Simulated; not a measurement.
# CH6Si (singlet): correlated methods under varied settings at distance C1–H5 along a hydrogen transfer = 1.090 Å, part 2 of 2

Gaussian basis; the settings change from run to run.

### Step 6. CCSD on RHF/cc-pVDZ

File in.yaml:

```yaml
crystal:
  periodic: [false, false, false]
  atoms:
    - {symbol: C, position_ang: [-2.114878, 0.038195, -0.000001]}
    - {symbol: H, position_ang: [-2.478084, 1.065495, -0.000001]}
    - {symbol: H, position_ang: [-2.478084, -0.475456, 0.889668]}
    - {symbol: H, position_ang: [-2.478084, -0.475456, -0.889669]}
    - {symbol: H, position_ang: [-1.025261, 0.038195, 0.000000]}
    - {symbol: Si, position_ang: [1.086122, 0.038195, 0.000000]}
    - {symbol: H, position_ang: [1.698302, -0.836090, 1.090013]}
    - {symbol: H, position_ang: [1.698302, -0.836089, -1.090012]}
basis:
  gaussian: {orbitals: cc-pVDZ}
magnetization: {spin_polarized: false}
correlation: {method: ccsd, electrons: outside_noble_gas}
output: {forces: true}
```

Command:

```
$ dft run in.yaml --threads 1 --pin off --events-out ev --progress --plain --max-ram 2393MiB
```

Log:

```text
Functional definition: HF
  name "HF"
  cite "Fock, Z. Phys. 61, 126 (1930) doi:10.1007/BF01340294"
  parent pbe
  exchange = exact_x
  correlation = 0
572 factors; integrals over basis functions are off by at most 1.4e-3 eV
mean field evaluation 1: about -8983.7831 eV, gradient 2.1e1 eV
mean field evaluation 2: about -8983.7845 eV, gradient 2.1e1 eV
mean field evaluation 4: about -8985.1598 eV, gradient 2.0e0 eV
mean field evaluation 8: about -8985.1866 eV, gradient 2.6e-3 eV
mean field evaluation 16: about -8985.1843 eV, gradient 1.9e-1 eV
mean field -8985.18658443 eV, -330.1995165997 hartree, gradient 3.4e-6 eV, S^2 0.000000; 0 other end points of the search recorded, 0 dependent functions left out; unrestricted orbitals would lower it
6 core orbitals not correlated: weight in the atoms' cores, before any rotation towards them, 1.000 or more for the frozen orbitals, at most 0.000 for the correlated occupied ones
reference -8985.18658443 eV, -330.1995165997 hartree; 7, 7 occupied and 49, 49 virtual orbitals, 572 factors
second order -6.97375960 eV of doubles, -0.00000000 eV of singles
cycle   1  -7.94814474 eV  change   -9.7e-1 eV  update   7.5e-2
cycle   2  -8.31075748 eV  change   -3.6e-1 eV  update   2.8e-2
cycle   3  -8.33410995 eV  change   -2.3e-2 eV  update   9.3e-3
cycle   4  -8.33313957 eV  change    9.7e-4 eV  update   4.0e-3
cycle   5  -8.33290930 eV  change    2.3e-4 eV  update   1.5e-3
cycle   6  -8.33273391 eV  change    1.8e-4 eV  update   7.6e-4
cycle   7  -8.33264703 eV  change    8.7e-5 eV  update   4.2e-4
cycle   8  -8.33271770 eV  change   -7.1e-5 eV  update   2.3e-4
cycle   9  -8.33272281 eV  change   -5.1e-6 eV  update   1.1e-4
cycle  10  -8.33270770 eV  change    1.5e-5 eV  update   4.2e-5
cycle  11  -8.33271594 eV  change   -8.2e-6 eV  update   1.6e-5
cycle  12  -8.33271033 eV  change    5.6e-6 eV  update   5.8e-6
cycle  13  -8.33271000 eV  change    3.4e-7 eV  update   1.9e-6
the calculation of the forces begins
Total energy: -8993.51929443 eV, -330.5057380440 hartree
Atom 0 at    -2.114878     0.038195    -0.000001 Å, force    -0.641456    -0.296387     0.000000 eV/Å
Atom 1 at    -2.478084     1.065495    -0.000001 Å, force     0.007538     0.469951     0.000000 eV/Å
Atom 2 at    -2.478084    -0.475456     0.889668 Å, force    -0.165005    -0.237786     0.398642 eV/Å
Atom 3 at    -2.478084    -0.475456    -0.889669 Å, force    -0.165005    -0.237786    -0.398642 eV/Å
Atom 4 at    -1.025261     0.038195     0.000000 Å, force     0.063349     0.109243     0.000000 eV/Å
Atom 5 at     1.086122     0.038195     0.000000 Å, force     1.252977     0.605663    -0.000000 eV/Å
Atom 6 at     1.698302    -0.836090     1.090013 Å, force    -0.176199    -0.206449     0.151221 eV/Å
Atom 7 at     1.698302    -0.836089    -1.090012 Å, force    -0.176199    -0.206449    -0.151221 eV/Å
Dipole moment:    -0.143556    -0.023503     0.000000 e Å
```

It took 2.9 s on 1 thread of Arm Neoverse V2, shared host.

From the report: correlation -8.3327 eV; T1 0.011; largest double amplitude 0.09.

### Step 7. CCSD on RHF/cc-pVDZ

in.yaml: that of step 6 with these lines changed.

```diff
@@ -14,3 +14,4 @@
 magnetization: {spin_polarized: false}
-correlation: {method: ccsd, electrons: outside_noble_gas}
+correlation: {method: ccsd, electrons: valence, diis_vectors: 1}
+accuracy: high
 output: {forces: true}
```

Same command.

Log:

```text
Functional definition: HF
  name "HF"
  cite "Fock, Z. Phys. 61, 126 (1930) doi:10.1007/BF01340294"
  parent pbe
  exchange = exact_x
  correlation = 0
1423 factors; integrals over basis functions are off by at most 3.9e-9 eV
mean field evaluation 1: about -8983.7792 eV, gradient 2.1e1 eV
mean field evaluation 2: about -8983.7830 eV, gradient 2.1e1 eV
mean field evaluation 4: about -8985.1598 eV, gradient 2.0e0 eV
mean field evaluation 8: about -8985.1866 eV, gradient 2.6e-3 eV
mean field evaluation 16: about -8983.7800 eV, gradient 2.1e1 eV
mean field -8985.18662090 eV, -330.1995179399 hartree, gradient 2.7e-8 eV, S^2 0.000000; 0 other end points of the search recorded, 0 dependent functions left out; unrestricted orbitals would lower it
6 core orbitals not correlated: weight in the atoms' cores, before any rotation towards them, 1.000 or more for the frozen orbitals, at most 0.000 for the correlated occupied ones
reference -8985.18662090 eV, -330.1995179399 hartree; 7, 7 occupied and 49, 49 virtual orbitals, 1423 factors
second order -6.97381155 eV of doubles, -0.00000000 eV of singles
cycle   1  -7.94813517 eV  change   -9.7e-1 eV  update   7.5e-2
cycle   2  -8.31074542 eV  change   -3.6e-1 eV  update   2.8e-2
cycle   3  -8.33578974 eV  change   -2.5e-2 eV  update   9.3e-3
cycle   4  -8.33647530 eV  change   -6.9e-4 eV  update   4.1e-3
cycle   5  -8.33337074 eV  change    3.1e-3 eV  update   1.9e-3
cycle   6  -8.33289426 eV  change    4.8e-4 eV  update   1.0e-3
cycle   7  -8.33253889 eV  change    3.6e-4 eV  update   6.4e-4
cycle   8  -8.33255926 eV  change   -2.0e-5 eV  update   4.7e-4
cycle   9  -8.33256404 eV  change   -4.8e-6 eV  update   3.3e-4
cycle  10  -8.33263648 eV  change   -7.2e-5 eV  update   2.3e-4
cycle  11  -8.33264938 eV  change   -1.3e-5 eV  update   1.5e-4
cycle  12  -8.33267096 eV  change   -2.2e-5 eV  update   1.2e-4
cycle  13  -8.33267760 eV  change   -6.6e-6 eV  update   8.7e-5
cycle  14  -8.33268860 eV  change   -1.1e-5 eV  update   6.4e-5
cycle  15  -8.33268941 eV  change   -8.1e-7 eV  update   4.4e-5
cycle  16  -8.33269246 eV  change   -3.1e-6 eV  update   3.2e-5
cycle  17  -8.33269291 eV  change   -4.5e-7 eV  update   2.4e-5
cycle  18  -8.33269467 eV  change   -1.8e-6 eV  update   1.8e-5
cycle  19  -8.33269478 eV  change   -1.1e-7 eV  update   1.3e-5
cycle  20  -8.33269558 eV  change   -8.0e-7 eV  update   9.2e-6
cycle  21  -8.33269584 eV  change   -2.5e-7 eV  update   6.7e-6
cycle  22  -8.33269615 eV  change   -3.1e-7 eV  update   5.2e-6
cycle  23  -8.33269622 eV  change   -7.3e-8 eV  update   3.8e-6
cycle  24  -8.33269660 eV  change   -3.8e-7 eV  update   2.7e-6
cycle  25  -8.33269656 eV  change    3.8e-8 eV  update   1.9e-6
cycle  26  -8.33269660 eV  change   -3.4e-8 eV  update   1.4e-6
cycle  27  -8.33269668 eV  change   -8.2e-8 eV  update   1.1e-6
cycle  28  -8.33269660 eV  change    7.8e-8 eV  update   8.0e-7
cycle  29  -8.33269669 eV  change   -8.8e-8 eV  update   5.5e-7
cycle  30  -8.33269672 eV  change   -2.8e-8 eV  update   4.0e-7
cycle  31  -8.33269672 eV  change   -1.3e-9 eV  update   3.1e-7
cycle  32  -8.33269676 eV  change   -4.0e-8 eV  update   2.3e-7
cycle  33  -8.33269682 eV  change   -6.1e-8 eV  update   1.7e-7
cycle  34  -8.33269678 eV  change    4.5e-8 eV  update   1.2e-7
cycle  35  -8.33269673 eV  change    4.4e-8 eV  update   9.2e-8
cycle  36  -8.33269676 eV  change   -2.5e-8 eV  update   7.1e-8
cycle  37  -8.33269678 eV  change   -1.7e-8 eV  update   5.8e-8
cycle  38  -8.33269680 eV  change   -2.4e-8 eV  update   4.5e-8
cycle  39  -8.33269681 eV  change   -6.3e-9 eV  update   3.7e-8
cycle  40  -8.33269680 eV  change    5.0e-9 eV  update   3.3e-8
cycle  41  -8.33269704 eV  change   -2.4e-7 eV  update   1.7e-7
cycle  42  -8.33269713 eV  change   -8.9e-8 eV  update   7.3e-8
cycle  43  -8.33269716 eV  change   -3.0e-8 eV  update   3.2e-8
cycle  44  -8.33269716 eV  change   -8.5e-9 eV  update   1.5e-8
cycle  45  -8.33269717 eV  change   -2.0e-9 eV  update   7.0e-9
cycle  46  -8.33269717 eV  change  -5.2e-11 eV  update   4.4e-9
cycle  47  -8.33269717 eV  change   5.4e-10 eV  update   2.7e-9
cycle  48  -8.33269717 eV  change   5.8e-10 eV  update   1.5e-9
the calculation of the forces begins
Total energy: -8993.51931807 eV, -330.5057389126 hartree
Atom 0 at    -2.114878     0.038195    -0.000001 Å, force    -0.641455    -0.296385    -0.000000 eV/Å
Atom 1 at    -2.478084     1.065495    -0.000001 Å, force     0.007549     0.469936    -0.000000 eV/Å
Atom 2 at    -2.478084    -0.475456     0.889668 Å, force    -0.164995    -0.237774     0.398624 eV/Å
Atom 3 at    -2.478084    -0.475456    -0.889669 Å, force    -0.164995    -0.237774    -0.398624 eV/Å
Atom 4 at    -1.025261     0.038195     0.000000 Å, force     0.063318     0.109217     0.000000 eV/Å
Atom 5 at     1.086122     0.038195     0.000000 Å, force     1.252984     0.605691     0.000000 eV/Å
Atom 6 at     1.698302    -0.836090     1.090013 Å, force    -0.176203    -0.206455     0.151204 eV/Å
Atom 7 at     1.698302    -0.836089    -1.090012 Å, force    -0.176203    -0.206455    -0.151204 eV/Å
Dipole moment:    -0.143558    -0.023502     0.000000 e Å
```

It took 13 s on 1 thread of Arm Neoverse V2, shared host; peak memory 0.31 GiB.

From the report: correlation -8.3327 eV; T1 0.011; largest double amplitude 0.09.

### Step 8. BCCD(T)/6-31G*

in.yaml: that of step 7 with these lines changed.

```diff
@@ -12,5 +12,6 @@
 basis:
-  gaussian: {orbitals: cc-pVDZ}
-magnetization: {spin_polarized: false}
-correlation: {method: ccsd, electrons: valence, diis_vectors: 1}
+  gaussian: {orbitals: "6-31G*"}
+magnetization: {spin_polarized: true, initial_magnetization: 0}
+hamiltonian: {xc: {name: r2SCAN}}
+correlation: {method: bccd_t, electrons: valence}
 accuracy: high
```

Same command.

Log:

```text
Functional definition: r2SCAN
  name "r2SCAN"
  cite "Furness, Kaplan, Ning, Perdew & Sun, J. Phys. Chem. Lett. 11, 8208 (2020) doi:10.1021/acs.jpclett.0c02405"
  cite "Furness, Kaplan, Ning, Perdew & Sun, J. Phys. Chem. Lett. 11, 9248 (2020) doi:10.1021/acs.jpclett.0c03077"
  parent r2scan
  parameter k0 = 0.174
  parameter k1 = 0.065
  parameter a1 = 4.9479
  exchange = r2scan_x(k0 = k0, k1 = k1, a1 = a1)
  correlation = r2scan_c
987 factors; integrals over basis functions are off by at most 3.3e-9 eV
mean field evaluation 1: about -9003.3842 eV, gradient 2.9e1 eV
mean field evaluation 2: about -9003.3713 eV, gradient 2.9e1 eV
mean field evaluation 4: about -9007.3593 eV, gradient 5.1e0 eV
mean field evaluation 8: about -9007.6498 eV, gradient 1.1e-1 eV
mean field evaluation 16: about -9007.6499 eV, gradient 1.0e-6 eV
mean field evaluation 32: about -9007.6514 eV, gradient 8.1e-4 eV
mean field -9007.65142323 eV, -331.0250841984 hartree, gradient 8.1e-8 eV, S^2 0.066797; 3 other end points of the search recorded, 0 dependent functions left out
6 core orbitals not correlated: weight in the atoms' cores, before any rotation towards them, 1.000 or more for the frozen orbitals, at most 0.000 for the correlated occupied ones
reference -8984.26165096 eV, -330.1655259217 hartree; 7, 7 occupied and 33, 33 virtual orbitals, 987 factors
second order -5.93228643 eV of doubles, -0.21160117 eV of singles
cycle   1  -6.80527789 eV  change   -6.7e-1 eV  update   7.4e-2
cycle   2  -7.08965518 eV  change   -2.8e-1 eV  update   3.0e-2
cycle   3  -7.16551353 eV  change   -7.6e-2 eV  update   1.8e-2
cycle   4  -7.17624364 eV  change   -1.1e-2 eV  update   1.3e-2
cycle   5  -7.18430488 eV  change   -8.1e-3 eV  update   1.1e-2
cycle   6  -7.19162096 eV  change   -7.3e-3 eV  update   7.6e-3
cycle   7  -7.18740948 eV  change    4.2e-3 eV  update   4.4e-3
cycle   8  -7.19096443 eV  change   -3.6e-3 eV  update   1.9e-3
cycle   9  -7.18901393 eV  change    2.0e-3 eV  update   8.0e-4
cycle  10  -7.18964611 eV  change   -6.3e-4 eV  update   2.6e-4
cycle  11  -7.18959866 eV  change    4.7e-5 eV  update   1.2e-4
cycle  12  -7.18955405 eV  change    4.5e-5 eV  update   6.7e-5
cycle  13  -7.18952956 eV  change    2.4e-5 eV  update   3.8e-5
cycle  14  -7.18951080 eV  change    1.9e-5 eV  update   1.9e-5
cycle  15  -7.18951872 eV  change   -7.9e-6 eV  update   7.4e-6
cycle  16  -7.18951553 eV  change    3.2e-6 eV  update   2.3e-6
cycle  17  -7.18951570 eV  change   -1.6e-7 eV  update   7.5e-7
cycle  18  -7.18951572 eV  change   -2.7e-8 eV  update   4.5e-7
cycle  19  -7.18951599 eV  change   -2.7e-7 eV  update   2.5e-7
cycle  20  -7.18951602 eV  change   -2.8e-8 eV  update   1.7e-7
cycle  21  -7.18951604 eV  change   -2.0e-8 eV  update   1.1e-7
cycle  22  -7.18951600 eV  change    3.2e-8 eV  update   6.0e-8
cycle  23  -7.18951603 eV  change   -2.7e-8 eV  update   3.5e-8
cycle  24  -7.18951597 eV  change    6.4e-8 eV  update   9.3e-8
cycle  25  -7.18951595 eV  change    1.9e-8 eV  update   3.7e-8
cycle  26  -7.18951595 eV  change   -3.8e-9 eV  update   1.2e-8
cycle  27  -7.18951596 eV  change   -5.8e-9 eV  update   4.4e-9
cycle  28  -7.18951596 eV  change   -1.7e-9 eV  update   1.5e-9
cycle  29  -7.18951596 eV  change  -4.6e-10 eV  update  5.9e-10
perturbative correction -0.15972139 eV, -0.0058696530 hartree
the calculation of the forces begins
Total energy: -8991.61088832 eV, -330.4356054130 hartree
Atom 0 at    -2.114878     0.038195    -0.000001 Å, force    -0.615173    -0.305254    -0.000000 eV/Å
Atom 1 at    -2.478084     1.065495    -0.000001 Å, force     0.102258     0.213728     0.000000 eV/Å
Atom 2 at    -2.478084    -0.475456     0.889668 Å, force    -0.084632    -0.112443     0.179346 eV/Å
Atom 3 at    -2.478084    -0.475456    -0.889669 Å, force    -0.084632    -0.112443    -0.179346 eV/Å
Atom 4 at    -1.025261     0.038195     0.000000 Å, force    -0.250568     0.127960     0.000000 eV/Å
Atom 5 at     1.086122     0.038195     0.000000 Å, force     1.285606     0.590663    -0.000000 eV/Å
Atom 6 at     1.698302    -0.836090     1.090013 Å, force    -0.176429    -0.201105     0.144145 eV/Å
Atom 7 at     1.698302    -0.836089    -1.090012 Å, force    -0.176429    -0.201105    -0.144145 eV/Å
Dipole moment:    -0.115269    -0.067769    -0.000000 e Å
```

Wall time 61 s (1 thread of Arm Neoverse V2, shared host); peak memory 0.38 GiB.

From the report: ⟨S²⟩ of the determinant 0.067 (pure singlet: 0.00); correlation -7.3492 eV; largest double amplitude 0.09.

### Step 9. All runs side by side

```
                              level         correlated  functions  energy (eV)   time
                 BCCD on RHF/6-31G*            valence         46   -8991.5023  1.8 s
                CCSD on RHF/cc-pVDZ  outside noble gas         62   -8993.5193  2.4 s
                 BCCD on UHF/6-31G*  outside noble gas         46   -8991.5018  3.1 s
                    CISD/def2-mTZVP  outside noble gas         59   -8991.7572  4.2 s
                CCSD on RHF/cc-pVDZ  outside noble gas         62   -8993.5193  2.9 s
                CCSD on RHF/cc-pVDZ            valence         62   -8993.5193   13 s
BCCD(T)/6-31G* (on r2SCAN orbitals)            valence         46   -8991.6109   61 s
```

### Step 10. Summary of results

What follows sums up all 2 parts.

| quantity | value |
| --- | --- |
| runs | 7 |
| quickest | BCCD on RHF/6-31G*, 1.8 s |
| slowest | BCCD(T)/6-31G* (on r2SCAN orbitals), 61 s |

Total energies in different bases, with other cores or another treatment of relativity can't be set against each other. BCCD(T)/6-31G* (on r2SCAN orbitals) took 34 times as long as BCCD on RHF/6-31G*; the jobs differ in more than the method.
